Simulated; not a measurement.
We consider rock-salt SrSe, described by HSE06 (plane waves, PAW).

Run with plane-wave cutoff 460 eV, 8×8×8 k mesh, Fermi–Dirac smearing 0.01 eV, scalar-relativistic PAW data made under PBE.

Results at a series of volumes:

```json
[
 {"V (Å³/atom)": "29.297", "E − E_lowest (meV/atom)": "10.98", "P (GPa)": "2.477"},
 {"V (Å³/atom)": "30.068", "E − E_lowest (meV/atom)": "2.33", "P (GPa)": "1.144"},
 {"V (Å³/atom)": "30.559", "E − E_lowest (meV/atom)": "0.00", "P (GPa)": "0.382"},
 {"V (Å³/atom)": "31.610", "E − E_lowest (meV/atom)": "2.31", "P (GPa)": "-1.047"},
 {"V (Å³/atom)": "32.381", "E − E_lowest (meV/atom)": "9.55", "P (GPa)": "-1.945"}
]
```

Task: Estimate the bulk modulus from the pressures at 30.559 and 31.610 Å³/atom, and compare it with a fit to all energies.

Result: B = −V dP/dV. Between V = 30.559 and 31.610 Å³/atom, dP/dV = (-1.047 − (0.382))/(31.610 − 30.559) = -1.36 GPa per Å³/atom; at the midpoint 31.084 Å³/atom this gives B ≈ 42.3 GPa. The third-order Birch–Murnaghan fit gives V0 = 30.823 Å³/atom, B0 = 43.8 GPa, B′ = 4.2, which lies 4 % above that estimate.

Measured, for comparison: equilibrium volume per atom 30.28 Å³/atom (room temperature, not corrected to a static lattice; as tabulated in Lucero et al. (2012), arXiv:1111.4515). Computed (rounded) less measured: equilibrium volume per atom +1.8 %.

The computed numbers hold no vibrational or temperature effects.

Cost on a shared machine: very roughly 17 core-minutes.
